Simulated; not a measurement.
# CHBS (triplet): correlated methods under varied settings at distance C2–H4 = 1.076 Å, part 2 of 2

Gaussian basis; the settings change from run to run.

### 7 BCCD(T) on UHF/6-31G*

The input, in.yaml:

```yaml
crystal:
  periodic: [false, false, false]
  atoms:
    - {symbol: B, position_ang: [0.000000, -0.940798, 0.805566]}
    - {symbol: C, position_ang: [0.000000, 0.456437, 1.026812]}
    - {symbol: S, position_ang: [0.000000, 0.101630, -0.703595]}
    - {symbol: H, position_ang: [0.000000, 1.418810, 1.507124]}
basis:
  gaussian: {orbitals: "6-31G*"}
magnetization: {spin_polarized: true, initial_magnetization: 2}
correlation: {method: bccd_t, electrons: outside_noble_gas}
scf: {lower_state_search: off}
```

Started as:

```bash
dft run in.yaml --threads 1 --pin off --events-out ev --progress --plain --max-ram 2393MiB
```

Output:

```text
Functional definition: HF
  name "HF"
  cite "Fock, Z. Phys. 61, 126 (1930) doi:10.1007/BF01340294"
  parent pbe
  exchange = exact_x
  correlation = 0
these checks for a lower state are left out or cut short: stability, starts, cluster_reference, orbital_swaps, neighbouring_geometries, increment
485 factors; integrals over basis functions are off by at most 1.2e-3 eV
mean field evaluation 1: about -12530.0309 eV, gradient 1.2e1 eV
mean field evaluation 2: about -12530.0880 eV, gradient 1.2e1 eV
mean field evaluation 4: about -12531.5596 eV, gradient 2.5e0 eV
mean field evaluation 8: about -12531.6487 eV, gradient 4.2e-1 eV
mean field evaluation 16: about -12531.6559 eV, gradient 2.2e-6 eV
mean field -12531.65590853 eV, -460.5298603771 hartree, gradient 2.2e-6 eV, S^2 2.024779; 0 other end points of the search recorded, 0 dependent functions left out
7 core orbitals not correlated: weight in the atoms' cores, before any rotation towards them, 1.000 or more for the frozen orbitals, at most 0.000 for the correlated occupied ones
reference -12531.65590853 eV, -460.5298603771 hartree; 8, 6 occupied and 36, 38 virtual orbitals, 485 factors
second order -8.02778253 eV of doubles, -0.00000000 eV of singles
cycle   1  -8.39709408 eV  change   -3.7e-1 eV  update   8.8e-2
cycle   2  -8.66946772 eV  change   -2.7e-1 eV  update   3.4e-2
cycle   3  -8.74548519 eV  change   -7.6e-2 eV  update   2.4e-2
cycle   4  -8.74505988 eV  change    4.3e-4 eV  update   1.2e-2
cycle   5  -8.73671358 eV  change    8.3e-3 eV  update   7.0e-3
cycle   6  -8.73684316 eV  change   -1.3e-4 eV  update   3.3e-3
cycle   7  -8.73563448 eV  change    1.2e-3 eV  update   1.5e-3
cycle   8  -8.73561672 eV  change    1.8e-5 eV  update   7.4e-4
cycle   9  -8.73551828 eV  change    9.8e-5 eV  update   3.1e-4
cycle  10  -8.73547468 eV  change    4.4e-5 eV  update   1.5e-4
cycle  11  -8.73553630 eV  change   -6.2e-5 eV  update   6.3e-5
cycle  12  -8.73554127 eV  change   -5.0e-6 eV  update   2.5e-5
cycle  13  -8.73554707 eV  change   -5.8e-6 eV  update   9.0e-6
perturbative correction -0.44118851 eV, -0.0162133787 hartree
Total energy: -12540.83264411 eV, -460.8670991893 hartree
Checks for a lower state left out: stability, starts, cluster_reference, orbital_swaps, neighbouring_geometries, increment
```

It took 1.9 s on 1 thread of Arm Neoverse V1, shared host.

From the report: ⟨S²⟩ of the determinant 2.025 (pure triplet: 2.00); correlation -9.1767 eV; largest double amplitude 0.05.

### 8 CCSD on ROHF/cc-pVDZ

The input, in.yaml:

```yaml
crystal:
  periodic: [false, false, false]
  atoms:
    - {symbol: B, position_ang: [0.000000, -0.940798, 0.805566]}
    - {symbol: C, position_ang: [0.000000, 0.456437, 1.026812]}
    - {symbol: S, position_ang: [0.000000, 0.101630, -0.703595]}
    - {symbol: H, position_ang: [0.000000, 1.418810, 1.507124]}
basis:
  gaussian: {orbitals: cc-pVDZ, fitting: {mean_field: def2-universal-jkfit}, point_charges: [{charge: 0.50, position_ang: [2.789, 0.850, 0.049]}]}
magnetization: {spin_polarized: false, initial_magnetization: 2}
hamiltonian: {pseudopotentials: {relativity: scalar}}
correlation: {method: ccsd, electrons: outside_noble_gas}
output: {forces: true}
```

Same command.

Output:

```text
Functional definition: HF
  name "HF"
  cite "Fock, Z. Phys. 61, 126 (1930) doi:10.1007/BF01340294"
  parent pbe
  exchange = exact_x
  correlation = 0
296 factors; integrals over basis functions are off by at most 2.1e-1 eV
mean field evaluation 1: about -12557.5498 eV, gradient 1.5e1 eV
mean field evaluation 2: about -12558.6873 eV, gradient 7.6e0 eV
mean field evaluation 4: about -12559.0153 eV, gradient 8.1e-1 eV
mean field evaluation 8: about -12559.0209 eV, gradient 1.2e-6 eV
mean field evaluation 16: about -12554.5343 eV, gradient 2.5e0 eV
mean field evaluation 32: about -12554.4822 eV, gradient 1.1e-3 eV
mean field evaluation 64: about -12555.2333 eV, gradient 5.3e-3 eV
mean field -12559.02085936 eV, -461.5355037715 hartree, gradient 1.2e-6 eV, S^2 2.000000; 0 other end points of the search recorded, 0 dependent functions left out
7 core orbitals not correlated: weight in the atoms' cores, before any rotation towards them, 1.000 or more for the frozen orbitals, at most 0.000 for the correlated occupied ones
reference -12559.02085936 eV, -461.5355037715 hartree; 8, 6 occupied and 36, 38 virtual orbitals, 296 factors
second order -8.42780296 eV of doubles, -0.10776790 eV of singles
cycle   1  -8.79926095 eV  change   -2.6e-1 eV  update   8.6e-2
cycle   2  -9.08767715 eV  change   -2.9e-1 eV  update   3.0e-2
cycle   3  -9.16576660 eV  change   -7.8e-2 eV  update   1.9e-2
cycle   4  -9.16455336 eV  change    1.2e-3 eV  update   8.3e-3
cycle   5  -9.16495280 eV  change   -4.0e-4 eV  update   3.6e-3
cycle   6  -9.16522284 eV  change   -2.7e-4 eV  update   1.5e-3
cycle   7  -9.16520584 eV  change    1.7e-5 eV  update   5.6e-4
cycle   8  -9.16530106 eV  change   -9.5e-5 eV  update   3.0e-4
cycle   9  -9.16521417 eV  change    8.7e-5 eV  update   1.3e-4
cycle  10  -9.16523830 eV  change   -2.4e-5 eV  update   5.5e-5
cycle  11  -9.16524721 eV  change   -8.9e-6 eV  update   2.0e-5
cycle  12  -9.16524482 eV  change    2.4e-6 eV  update   8.2e-6
cycle  13  -9.16524323 eV  change    1.6e-6 eV  update   3.1e-6
cycle  14  -9.16524095 eV  change    2.3e-6 eV  update   1.2e-6
cycle  15  -9.16524078 eV  change    1.8e-7 eV  update   5.3e-7
the calculation of the forces begins
Total energy: -12568.18610014 eV, -461.8723201576 hartree
Relativity: scalar
Atom 0 at     0.000000    -0.940798     0.805566 Å, force     0.002548    -1.458467     0.473001 eV/Å
Atom 1 at     0.000000     0.456437     1.026812 Å, force     0.153921     0.777656     0.716791 eV/Å
Atom 2 at     0.000000     0.101630    -0.703595 Å, force     0.044545     0.276699    -1.457381 eV/Å
Atom 3 at     0.000000     1.418810     1.507124 Å, force    -0.110001     0.461855     0.282463 eV/Å
Dipole moment:    -0.143356     0.126952     0.067285 e Å
```

It took 3.4 s on 1 thread of Arm Neoverse V1, shared host.

From the report: correlation -9.1652 eV; T1 0.027; largest double amplitude 0.04.

### 9 HF/cc-pVDZ

The input, in.yaml:

```yaml
crystal:
  periodic: [false, false, false]
  atoms:
    - {symbol: B, position_ang: [0.000000, -0.940798, 0.805566]}
    - {symbol: C, position_ang: [0.000000, 0.456437, 1.026812]}
    - {symbol: S, position_ang: [0.000000, 0.101630, -0.703595]}
    - {symbol: H, position_ang: [0.000000, 1.418810, 1.507124]}
basis:
  gaussian: {orbitals: cc-pVDZ}
magnetization: {spin_polarized: true, initial_magnetization: 2}
hamiltonian: {xc: hf}
output: {forces: true, orbitals: {seedname: orbitals}}
```

Launched as before.

Output:

```text
Functional definition: HF
  name "HF"
  cite "Fock, Z. Phys. 61, 126 (1930) doi:10.1007/BF01340294"
  parent pbe
  exchange = exact_x
  correlation = 0
501 factors; integrals over basis functions are off by at most 1.2e-3 eV
mean field evaluation 1: about -12530.5906 eV, gradient 1.3e1 eV
mean field evaluation 2: about -12530.7225 eV, gradient 1.3e1 eV
mean field evaluation 4: about -12532.2779 eV, gradient 2.9e0 eV
mean field evaluation 8: about -12532.4041 eV, gradient 2.0e-1 eV
mean field -12532.40588529 eV, -460.5574215144 hartree, gradient 7.0e-5 eV, S^2 2.028015; 0 other end points of the search recorded, 0 dependent functions left out
the calculation of the forces begins
reference -12532.40588529 eV, -460.5574215144 hartree; 15, 13 occupied and 36, 38 virtual orbitals, 501 factors
Total energy: -12532.40588529 eV, -460.5574215144 hartree
Atom 0 at     0.000000    -0.940798     0.805566 Å, force     0.000000    -0.511697     0.058178 eV/Å
Atom 1 at     0.000000     0.456437     1.026812 Å, force    -0.000000     0.591193     0.342522 eV/Å
Atom 2 at     0.000000     0.101630    -0.703595 Å, force    -0.000000    -0.005656    -0.420933 eV/Å
Atom 3 at     0.000000     1.418810     1.507124 Å, force     0.000000    -0.073841     0.020233 eV/Å
Dipole moment:     0.000000     0.128399     0.152640 e Å
```

Run time: 0.57 s. Hardware: 1 thread of Arm Neoverse V1, shared host.

From the report: ⟨S²⟩ of the determinant 2.028 (pure triplet: 2.00).

### 10 CCSD(T) on ROHF/6-31G*

Edit in.yaml of step 9 so:

```diff
@@ -8,5 +8,5 @@
 basis:
-  gaussian: {orbitals: cc-pVDZ}
-magnetization: {spin_polarized: true, initial_magnetization: 2}
-hamiltonian: {xc: hf}
-output: {forces: true, orbitals: {seedname: orbitals}}
+  gaussian: {orbitals: "6-31G*"}
+magnetization: {spin_polarized: false, initial_magnetization: 2}
+correlation: {method: ccsd_t, electrons: outside_noble_gas}
+accuracy: high
```

The command is unchanged.

Output:

```text
Functional definition: HF
  name "HF"
  cite "Fock, Z. Phys. 61, 126 (1930) doi:10.1007/BF01340294"
  parent pbe
  exchange = exact_x
  correlation = 0
1064 factors; integrals over basis functions are off by at most 4.0e-9 eV
mean field evaluation 1: about -12530.0750 eV, gradient 1.4e1 eV
mean field evaluation 2: about -12530.1176 eV, gradient 1.4e1 eV
mean field evaluation 4: about -12531.4265 eV, gradient 2.9e0 eV
mean field evaluation 8: about -12531.4768 eV, gradient 2.8e-1 eV
mean field evaluation 16: about -12531.4786 eV, gradient 2.4e-8 eV
mean field evaluation 32: about -12527.1907 eV, gradient 1.2e0 eV
mean field evaluation 64: about -12527.3589 eV, gradient 8.3e0 eV
mean field -12531.47857238 eV, -460.5233433937 hartree, gradient 2.5e-8 eV, S^2 2.000000; 0 other end points of the search recorded, 0 dependent functions left out
mean field evaluation 96: about -12531.6560 eV, gradient 2.0e-3 eV
7 core orbitals not correlated: weight in the atoms' cores, before any rotation towards them, 1.000 or more for the frozen orbitals, at most 0.000 for the correlated occupied ones
reference -12531.47857238 eV, -460.5233433937 hartree; 8, 6 occupied and 36, 38 virtual orbitals, 1064 factors
second order -8.18443664 eV of doubles, -0.09811322 eV of singles
cycle   1  -8.54827004 eV  change   -2.6e-1 eV  update   9.0e-2
cycle   2  -8.84602063 eV  change   -3.0e-1 eV  update   3.2e-2
cycle   3  -8.93177993 eV  change   -8.6e-2 eV  update   2.1e-2
cycle   4  -8.93103761 eV  change    7.4e-4 eV  update   9.3e-3
cycle   5  -8.93153818 eV  change   -5.0e-4 eV  update   3.9e-3
cycle   6  -8.93210533 eV  change   -5.7e-4 eV  update   1.7e-3
cycle   7  -8.93201762 eV  change    8.8e-5 eV  update   6.8e-4
cycle   8  -8.93215574 eV  change   -1.4e-4 eV  update   3.8e-4
cycle   9  -8.93206994 eV  change    8.6e-5 eV  update   1.6e-4
cycle  10  -8.93209618 eV  change   -2.6e-5 eV  update   6.6e-5
cycle  11  -8.93211051 eV  change   -1.4e-5 eV  update   2.3e-5
cycle  12  -8.93210694 eV  change    3.6e-6 eV  update   9.8e-6
cycle  13  -8.93210661 eV  change    3.3e-7 eV  update   3.7e-6
cycle  14  -8.93210334 eV  change    3.3e-6 eV  update   1.5e-6
cycle  15  -8.93210296 eV  change    3.8e-7 eV  update   6.2e-7
cycle  16  -8.93210286 eV  change    1.1e-7 eV  update   2.9e-7
cycle  17  -8.93210286 eV  change  -1.7e-10 eV  update   1.4e-7
cycle  18  -8.93210288 eV  change   -2.5e-8 eV  update   7.1e-8
cycle  19  -8.93210291 eV  change   -2.4e-8 eV  update   4.3e-8
cycle  20  -8.93210291 eV  change   -4.6e-9 eV  update   3.0e-8
cycle  21  -8.93210260 eV  change    3.1e-7 eV  update   1.0e-7
cycle  22  -8.93210260 eV  change   -4.0e-9 eV  update   3.2e-8
cycle  23  -8.93210257 eV  change    2.7e-8 eV  update   1.1e-8
cycle  24  -8.93210257 eV  change    1.2e-9 eV  update   5.7e-9
cycle  25  -8.93210257 eV  change    2.3e-9 eV  update   2.8e-9
cycle  26  -8.93210257 eV  change   8.0e-10 eV  update   1.2e-9
perturbative correction -0.41917109 eV, -0.0154042533 hartree
Total energy: -12540.82984604 eV, -460.8669963620 hartree
```

Run time: 3.8 s. Hardware: 1 thread of Arm Neoverse V1, shared host.

From the report: correlation -9.3513 eV; T1 0.029; largest double amplitude 0.05.

### 11 The runs in one table

Where basis and cores are those of an earlier UCCSDT(Q)/cc-pVDZ run (-12541.8829 eV), and the state is the same kind, the miss against it is given.

| level | correlated | functions | energy (eV) | from UCCSDT(Q) (meV) | time |
| --- | --- | --- | --- | --- | --- |
| NEVPT4(SD)(4,5)/STO-3G | outside noble gas | 20 | -12395.5588 |  | 0.81 s |
| MP2 on ROHF/STO-3G | outside noble gas | 20 | -12394.9108 |  | 0.24 s |
| NEVPT4(SD)(4,6)/STO-3G | outside noble gas | 20 | -12395.5436 |  | 0.93 s |
| CCSD(T) on UHF/6-31G (relativity set) | all | 33 | -12562.0518 |  | 1.3 s |
| CCSD/cc-pVDZ (on PBE orbitals) | all | 51 | -12541.6515 |  | 10 s |
| BCCD(T) on UHF/6-31G* | outside noble gas | 51 | -12540.8326 |  | 1.9 s |
| CCSD on ROHF/cc-pVDZ (beside a point charge, relativity set) | outside noble gas | 51 | -12568.1861 |  | 3.4 s |
| HF/cc-pVDZ |  | 51 | -12532.4059 | 9477.0 | 0.57 s |
| CCSD(T) on ROHF/6-31G* | outside noble gas | 51 | -12540.8298 |  | 3.8 s |

### 12 Outcome

This closing draws on all 2 parts.

| quantity | value |
| --- | --- |
| runs | 9 |
| quickest | MP2 on ROHF/STO-3G, 0.24 s |
| slowest | CCSD/cc-pVDZ (on PBE orbitals), 10 s |

In words: Total energies in different bases, with other cores or another treatment of relativity can't be set against each other. CCSD/cc-pVDZ (on PBE orbitals) took 42 times as long as MP2 on ROHF/STO-3G; the jobs differ in more than the method. Hartree-Fock, CASSCF and CASCI lack dynamic correlation by design.
